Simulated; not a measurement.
According to PBE+D3(BJ) in a plane-wave PAW code, W in the bcc (W type) structure (Im-3m) relaxes to a = 3.159 Å.

Electronic character: metallic (no gap).

The bulk modulus is 320 GPa. The relaxed-ion elastic constants in GPa are C11 = 543, C12 = 207, C44 = 154. The elastic constants imply a Debye temperature near 380 K.

Measured, for comparison: a (Å) 3.160 [static lattice; 0 K; as given in Daniel Mejia-Rodriguez, S. B. Trickey, Physical review. B. (2018), arXiv:1807.09216] against 3.159; B₀ (GPa) 312 [static lattice; 0 K; as given in Vázquez-Parga, Fernández-Martínez, Viñes, J. Chem. Theory Comput. (2023), doi:10.1021/acs.jctc.3c00612] against 320; C11 (GPa) 533 [0 K or low temperature; 0 K; as given in Rui Wang, Xiaoxiao Ma, Linfeng Zhang et al., Physical Review Materials (2022), arXiv:2209.12322] against 543. The calculation is for a static lattice.

The PBE+D3(BJ) relaxation kept the symmetry of its start. No spin polarisation was allowed. The pairwise dispersion correction was not fitted to metals. As this level gives no gap, shear constants depend on the k-mesh and smearing (Fermi–Dirac, 0.1 eV here). Spin–orbit coupling is left out wherever it is not named.

Potentials: the later of the program's two PAW sets.
